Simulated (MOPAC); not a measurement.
A run for MOPAC: PM3 on CH4 (SMILES C).

```
PM3 1SCF PRECISE CHARGE=0 THREADS=1
CH4

C     -0.03104439 1     0.42615089 1     0.17979373 1
H      0.13438928 1     0.25247475 1    -0.88241695 1
H      0.51385174 1     1.31955557 1     0.48448781 1
H     -1.09710096 1     0.56818331 1     0.35652105 1
H      0.32406797 1    -0.43201632 1     0.74772377 1
```

Output:

```
*******************************************************************************
 **                                                                           **
 **                              MOPAC v23.2.5                                **
 **                                                                           **
 *******************************************************************************
 ** MOPAC's Digital Object Identifier: https://doi.org/10.5281/zenodo.6511958 **
 **                                                                           **
 ** Please cite the open-source release paper for use of this MOPAC version:  **
 ** J. E. Moussa and J. J. P. Stewart (2026)                                  **
 ** MOPAC: An open-source semiempirical molecular orbital program             **
 ** J. Open Source Softw., 11(119), 8025, https://doi.org/10.21105/joss.08025 **
 *******************************************************************************

                              PM3 CALCULATION RESULTS

 *******************************************************************************
 *  PM3        - The PM3 Hamiltonian to be used
 *
 *
 *
 *                 CHARGE ON SYSTEM = 0
 *
 *
 *
 *  PRECISE    - TIGHTER CRITERIA TO BE USED
 *  1SCF       - DO 1 SCF AND THEN STOP
 *  THREADS=1  - MULTI-THREADING NOT USED
 *  T=         - A TIME OF 172800.0 SECONDS REQUESTED
 *  DUMP=N     - RESTART FILE WRITTEN EVERY 7200.0 SECONDS REQUESTED
 *******************************************************************************
PM3 1SCF PRECISE CHARGE=0 THREADS=1
 CH4

   ATOM   CHEMICAL          X               Y               Z
  NUMBER   SYMBOL      (ANGSTROMS)     (ANGSTROMS)     (ANGSTROMS)

     1       C         -0.03104439  *   0.42615089  *   0.17979373  *
     2       H          0.13438928  *   0.25247475  *  -0.88241695  *
     3       H          0.51385174  *   1.31955557  *   0.48448781  *
     4       H         -1.09710096  *   0.56818331  *   0.35652105  *
     5       H          0.32406797  *  -0.43201632  *   0.74772377  *



          CARTESIAN COORDINATES

    NO.       ATOM           X           Y           Z

     1         C         -0.0310      0.4262      0.1798
     2         H          0.1344      0.2525     -0.8824
     3         H          0.5139      1.3196      0.4845
     4         H         -1.0971      0.5682      0.3565
     5         H          0.3241     -0.4320      0.7477

  H: (PM3): J. J. P. STEWART, J. COMP. CHEM. 10, 209 (1989).
  C: (PM3): J. J. P. STEWART, J. COMP. CHEM. 10, 209 (1989).

           Empirical Formula: C H4  =     5 atoms



      MOLECULAR POINT GROUP   :   C1


      RHF CALCULATION, NO. OF DOUBLY OCCUPIED LEVELS = 4


 -------------------------------------------------------------------------------
 PM3 1SCF PRECISE CHARGE=0 THREADS=1
 CH4



     1SCF WAS SPECIFIED, SO BFGS WAS NOT USED
     SCF FIELD WAS ACHIEVED


                              PM3 CALCULATION
                                                       MOPAC v23.2.5 Linux




          FINAL HEAT OF FORMATION =        -13.01013 KCAL/MOL =     -54.43437 KJ/MOL


          COSMO AREA              =         54.62 SQUARE ANGSTROMS
          COSMO VOLUME            =         36.96 CUBIC ANGSTROMS

          IONIZATION POTENTIAL    =         13.610519 EV
          HOMO LUMO ENERGIES (EV) =        -13.611  4.231
          NO. OF FILLED LEVELS    =          4
          MOLECULAR WEIGHT        =         16.0426         POINT GROUP:  C1

          MOLECULAR DIMENSIONS (Angstroms)

            Atom       Atom       Distance
            H     4    H     3     1.78216
            H     5    H     2     1.77816
            H     2    H     4     1.25605


          SCF CALCULATIONS        =          1





   ATOM   CHEMICAL          X               Y               Z
  NUMBER   SYMBOL      (ANGSTROMS)     (ANGSTROMS)     (ANGSTROMS)

     1       C         -0.03104439  *   0.42615089  *   0.17979373  *
     2       H          0.13438928  *   0.25247475  *  -0.88241695  *
     3       H          0.51385174  *   1.31955557  *   0.48448781  *
     4       H         -1.09710096  *   0.56818331  *   0.35652105  *
     5       H          0.32406797  *  -0.43201632  *   0.74772377  *

                             CARTESIAN COORDINATES

   1    C       -0.031044390     0.426150890     0.179793730
   2    H        0.134389280     0.252474750    -0.882416950
   3    H        0.513851740     1.319555570     0.484487810
   4    H       -1.097100960     0.568183310     0.356521050
   5    H        0.324067970    -0.432016320     0.747723770


           Empirical Formula: C H4  =     5 atoms



      MOLECULAR POINT GROUP   :   C1


                  EIGENVALUES
 -29.83887 -13.64792 -13.63892 -13.61052   4.23094   4.57297   4.58605   4.59402


              NET ATOMIC CHARGES AND DIPOLE CONTRIBUTIONS

  ATOM NO.   TYPE          CHARGE      No. of ELECS.   s-Pop       p-Pop
    1          C          -0.111024        4.1110     1.11201     2.99902
    2          H           0.026870        0.9731     0.97313
    3          H           0.027901        0.9721     0.97210
    4          H           0.027903        0.9721     0.97210
    5          H           0.028349        0.9717     0.97165
 DIPOLE           X         Y         Z       TOTAL
 POINT-CHG.    -0.000    -0.001     0.005     0.005
 HYBRID         0.000     0.001    -0.006     0.006
 SUM            0.000     0.000    -0.001     0.001


          ATOMIC ORBITAL ELECTRON POPULATIONS

     Atom    s        px        py        pz
    1  C   1.11201   0.99941   0.99956   1.00005
    2  H   0.97313
    3  H   0.97210
    4  H   0.97210
    5  H   0.97165

 **********************
 *                    *
 * JOB ENDED NORMALLY *
 *                    *
 **********************




 == MOPAC DONE ==
```

The run finished.

Cost: very roughly 0.03 core-seconds.
